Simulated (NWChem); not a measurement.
**NH3 (ammonia): B3LYP/6-31G(d) (spherical functions)**

Wanted: energy and gradient of NH3 (ammonia). 

The calculation is run with NWChem 7.3.0.

1 further run of the same task is left out (set aside as unsound or not needed). Runs told in other sessions of the task aren't counted.

**Experimental background.**

From NIST CCCBDB, for the gas: dipole moment 1.47 D.

How close the calculation comes is told below.

## 1. The structure to begin with

NH3 has 4 atoms, charge 0, and is taken as a singlet. As SMILES, `N`. The coordinates come from a PBE0-D4/def2-TZVP relaxation.

Bond lengths: N1–H2 1.013 Å, N1–H3 1.013 Å, N1–H4 1.013 Å. Angles: H2–N1–H3 107.1°, H2–N1–H4 107.1°, H3–N1–H4 107.1°.

## 2. Energy and forces at B3LYP/6-31G(d) (spherical functions)

The input, sp.nw:

```
start sp
title "H3N"
memory 2200 mb
geometry units angstroms noautosym nocenter noautoz
  N    -0.069910    0.249470    0.110930
  H     0.490470   -0.301820    0.749180
  H    -0.887480   -0.301940   -0.118910
  H     0.466920    0.354280   -0.741200
end
basis spherical bse
  * library 6-31G*
end
dft
  xc b3lyp
  grid xfine
  convergence energy 1e-08
  iterations 100
  mulliken
end
task dft gradient
```

The run is started by

```sh
$ nwchem sp.nw > sp.out
```

Output:

```text
Northwest Computational Chemistry Package (NWChem) 7.3.0
             --------------------------------------------------------

           Job information
           ---------------

    nwchem branch   = 7.3.0
    use scalapack   = T
    input           = sp.nw
    prefix          = sp.
    data base       = ./sp.db
    status          = startup
    nproc           =        1

           Memory information
           ------------------

    heap     =     72089600 doubles =      550.0 Mbytes
    stack    =     72089597 doubles =      550.0 Mbytes
    global   =    144179200 doubles =     1100.0 Mbytes (distinct from heap & stack)
    total    =    288358397 doubles =     2200.0 Mbytes
    verify   = yes
    hardfail = no

           Directory information
           ---------------------

  0 permanent = .
  0 scratch   = .

                                NWChem Input Module
                                -------------------

                                        H3N
                                        ---

 Scaling coordinates for geometry "geometry" by  1.889725989
 (inverse scale =  0.529177249)

                             Geometry "geometry" -> ""
                             -------------------------

 Output coordinates in angstroms (scale by  1.889725989 to convert to a.u.)

  No.       Tag          Charge          X              Y              Z
 ---- ---------------- ---------- -------------- -------------- --------------
    1 N                    7.0000    -0.06991000     0.24947000     0.11093000
    2 H                    1.0000     0.49047000    -0.30182000     0.74918000
    3 H                    1.0000    -0.88748000    -0.30194000    -0.11891000
    4 H                    1.0000     0.46692000     0.35428000    -0.74120000

      Atomic Mass
      -----------

      N                 14.003070
      H                  1.007825

 Effective nuclear repulsion energy (a.u.)      11.9495398770

            Nuclear Dipole moment (a.u.)
            ----------------------------
        X                 Y               Z
 ---------------- ---------------- ----------------
    -0.7926644632     2.8285607570     1.2577638235

            XYZ format geometry
            -------------------
     4
 geometry
 N                    -0.06991000     0.24947000     0.11093000
 H                     0.49047000    -0.30182000     0.74918000
 H                    -0.88748000    -0.30194000    -0.11891000
 H                     0.46692000     0.35428000    -0.74120000

 ==============================================================================
                                internuclear distances
 ------------------------------------------------------------------------------
       center one      |      center two      | atomic units |  angstroms
 ------------------------------------------------------------------------------
    2 H                |   1 N                |     1.91349  |     1.01258
    3 H                |   1 N                |     1.91348  |     1.01257
    4 H                |   1 N                |     1.91348  |     1.01257
 ------------------------------------------------------------------------------
                         number of included internuclear distances:          3
 ==============================================================================

 ==============================================================================
                                 internuclear angles
 ------------------------------------------------------------------------------
        center 1       |       center 2       |       center 3       |  degrees
 ------------------------------------------------------------------------------
    2 H                |   1 N                |   3 H                |   107.06
    2 H                |   1 N                |   4 H                |   107.06
    3 H                |   1 N                |   4 H                |   107.06
 ------------------------------------------------------------------------------
                            number of included internuclear angles:          3
 ==============================================================================

 Summary of "ao basis" -> "" (spherical)
 ------------------------------------------------------------------------------
       Tag                 Description            Shells   Functions and Types
 ---------------- ------------------------------  ------  ---------------------
 *                           6-31G*                   on all atoms

                                 NWChem DFT Module
                                 -----------------

                                        H3N

                      Basis "ao basis" -> "ao basis" (spherical)
                      -----
  [basis functions not shown]

 Summary of "ao basis" -> "ao basis" (spherical)
 ------------------------------------------------------------------------------
       Tag                 Description            Shells   Functions and Types
 ---------------- ------------------------------  ------  ---------------------
 N                           6-31G*                  6       14   3s2p1d
 H                           6-31G*                  2        2   2s

 Summary of "ao basis" -> "ao basis" (spherical)
 ------------------------------------------------------------------------------
       Tag                 Description            Shells   Functions and Types
 ---------------- ------------------------------  ------  ---------------------
 N                           6-31G*                  6       14   3s2p1d
 H                           6-31G*                  2        2   2s

[... 2 lines left out ...]
  convergence criterion.
[... 1 line left out ...]
  convergence criterion.
[... 15 lines left out ...]
          Convergence on energy requested:  1.00D-08
          Convergence on density requested:  1.00D-05
          Convergence on gradient requested:  5.00D-04
[... 21 lines left out ...]
          Spatial weights used:  Erf1
[... 1 line left out ...]
          Convergence Information
[... 1 line left out ...]
          Convergence aids based upon iterative change in
          total energy or number of iterations.
[... 54 lines left out ...]
   convergence    iter        energy       DeltaE   RMS-Dens  Diis-err    time
[... 9 lines left out ...]
         Total DFT energy =      -56.546551972348
      One electron energy =      -99.717040926146
           Coulomb energy =       39.268976741586
    Exchange-Corr. energy =       -8.048027664753
 Nuclear repulsion energy =       11.949539876964
[... 5 lines left out ...]
                       DFT Final Molecular Orbital Analysis
[... 120 lines left out ...]
    12      0.373590  1 N  d  0              10     -0.303690  1 N  d -2
    13     -0.295794  1 N  d  1               9      0.037429  1 N  pz
    19      0.037319  4 H  s

 Vector   18  Occ=0.000000D+00  E= 1.967239D+00
              MO Center= -7.1D-02,  2.5D-01,  1.1D-01, r^2= 8.2D-01
   Bfn.  Coefficient  Atom+Function         Bfn.  Coefficient  Atom+Function
  ----- ------------  ---------------      ----- ------------  ---------------
     6      1.482473  1 N  s                 14      0.628908  1 N  d  2
    11     -0.606912  1 N  d -1               2     -0.536388  1 N  s
    15     -0.483290  2 H  s                 17     -0.483285  3 H  s
[... 4 lines of this table left out ...]
              MO Center= -6.1D-02,  2.1D-01,  1.3D-01, r^2= 8.9D-01
   Bfn.  Coefficient  Atom+Function         Bfn.  Coefficient  Atom+Function
  ----- ------------  ---------------      ----- ------------  ---------------
    10      0.901904  1 N  d -2              15      0.895775  2 H  s
    17     -0.653172  3 H  s                 11      0.583773  1 N  d -1
     9     -0.482437  1 N  pz                 7     -0.470570  1 N  px
[... 4 lines of this table left out ...]
              MO Center= -6.3D-02,  2.4D-01,  6.4D-02, r^2= 8.9D-01
   Bfn.  Coefficient  Atom+Function         Bfn.  Coefficient  Atom+Function
  ----- ------------  ---------------      ----- ------------  ---------------
    13      0.946475  1 N  d  1              19     -0.894292  4 H  s
    12      0.689917  1 N  d  0              17      0.657256  3 H  s
     7      0.459587  1 N  px                 9     -0.396019  1 N  pz
     8      0.304867  1 N  py                10     -0.272613  1 N  d -2
    15      0.237027  2 H  s                 11     -0.114120  1 N  d -1

     ---------------------------------------------
      Total Density - Mulliken Population Analysis
     ---------------------------------------------

    Atom       Charge   Shell Charges
 -----------   ------   -------------------------------------------------------
    1 N    7     7.90   2.00  0.79  2.50  0.91  1.67  0.03
    2 H    1     0.70   0.51  0.19
    3 H    1     0.70   0.51  0.19
    4 H    1     0.70   0.51  0.19

     -------------------------------------------
      Total Density - Lowdin Population Analysis
     -------------------------------------------

    Atom       Charge   Shell Charges
 -----------   ------   -------------------------------------------------------
    1 N    7     7.67   1.99  0.73  2.34  0.62  1.93  0.05
    2 H    1     0.78   0.48  0.30
    3 H    1     0.78   0.48  0.30
    4 H    1     0.78   0.48  0.30

 center of mass
 --------------
 x =  -0.10083147 y =   0.35981043 z =   0.15999477

 moments of inertia (a.u.)
 ------------------
           6.243119437685          -0.772587841638          -0.343591721709
          -0.772587841638           8.783973312786           1.225985851525
          -0.343591721709           1.225985851525           6.571864463421

     Multipole analysis of the density
     ---------------------------------

     L   x y z        total         alpha         beta         nuclear
     -   - - -        -----         -----         ----         -------
     0   0 0 0     -0.000000     -5.000000     -5.000000     10.000000

     1   1 0 0      0.179196      0.485930      0.485930     -0.792664
[... 8 lines of this table left out ...]
     2   0 0 2     -4.909583     -4.616939     -4.616939      4.324294

            General Information
            -------------------
          SCF calculation type: DFT
          Wavefunction type:  closed shell.
          No. of atoms     :     4
          No. of electrons :    10
           Alpha electrons :     5
            Beta electrons :     5
          Charge           :     0
          Spin multiplicity:     1
          Use of symmetry is: off; symmetry adaption is: off
          Maximum number of iterations: 100
          AO basis - number of functions:    20
                     number of shells:    12
          Convergence on energy requested:  1.00D-08
          Convergence on density requested:  1.00D-05
          Convergence on gradient requested:  5.00D-04

              XC Information
              --------------
                         B3LYP Method XC Potential
                     Hartree-Fock (Exact) Exchange  0.200
                        Slater Exchange Functional  0.800 local
                    Becke 1988 Exchange Functional  0.720 non-local
              Lee-Yang-Parr Correlation Functional  0.810
                  VWN I RPA Correlation Functional  0.190 local

             Grid Information
             ----------------
          Grid used for XC integration:  xfine
          Radial quadrature: Mura-Knowles
          Angular quadrature: Lebedev.
          Tag              B.-S. Rad. Rad. Pts. Rad. Cut. Ang. Pts.
          ---              ---------- --------- --------- ---------
          N                   0.65      100           6.0      1454
          H                   0.35      100           7.0      1202
          Grid pruning is: on
          Number of quadrature shells:   400
          Spatial weights used:  Erf1

          Convergence Information
          -----------------------
          Convergence aids based upon iterative change in
          total energy or number of iterations.
          Levelshifting, if invoked, occurs when the
          HOMO/LUMO gap drops below (HL_TOL):  1.00D-02
          DIIS, if invoked, will attempt to extrapolate
          using up to (NFOCK): 10 stored Fock matrices.

                    Damping( 0%)  Levelshifting(0.5)       DIIS
                  --------------- ------------------- ---------------
          dE  on:    start            ASAP                start
          dE off:    2 iters        100 iters           100 iters

      Screening Tolerance Information
      -------------------------------
          Density screening/tol_rho:  1.00D-11
          AO Gaussian exp screening on grid/accAOfunc:  18
          CD Gaussian exp screening on grid/accCDfunc:  20
          XC Gaussian exp screening on grid/accXCfunc:  20
          Schwarz screening/accCoul:  1.00D-09

                            NWChem DFT Gradient Module
                            --------------------------

                                        H3N

  charge          =   0.00
  wavefunction    = closed shell

                         DFT ENERGY GRADIENTS

    atom               coordinates                        gradient
                 x          y          z           x          y          z
   1 N      -0.132111   0.471430   0.209627    0.001917  -0.006853  -0.003050
   2 H       0.926854  -0.570357   1.415745   -0.002454   0.003135  -0.002042
   3 H      -1.677094  -0.570584  -0.224707    0.002904   0.003137   0.001334
   4 H       0.882351   0.669492  -1.400665   -0.002367   0.000581   0.003759

                 ----------------------------------------
                 |  Time  |  1-e(secs)   |  2-e(secs)   |
                 ----------------------------------------
                 |  CPU   |       0.00   |       0.03   |
                 ----------------------------------------
                 |  WALL  |       0.00   |       0.03   |
                 ----------------------------------------

 Task  times  cpu:        3.4s     wall:        3.4s
 Total times  cpu:        3.4s     wall:        3.4s
```

Wall time 4.2 s (1 thread of Intel Xeon Platinum 8259CL at 2.50GHz (Skylake/Cascade Lake), shared host); peak memory 0.12 GiB.

## 3. Results

Level: B3LYP/6-31G* (spherical functions).

| quantity | value |
| --- | --- |
| total energy | -56.54655 Eh |
| dipole moment | 1.84 D |
| HOMO energy | -6.76 eV |
| LUMO energy | 2.25 eV |
| HOMO–LUMO gap | 9.01 eV |
| largest force on an atom | 0.398 eV/Å |

In words: The largest force is 0.40 eV/Å: the shape isn't a stationary point for this species at this level. Experiment gives 1.47 D for the dipole moment (NIST CCCBDB), so the computed value is 0.37 D (25 %) too high.
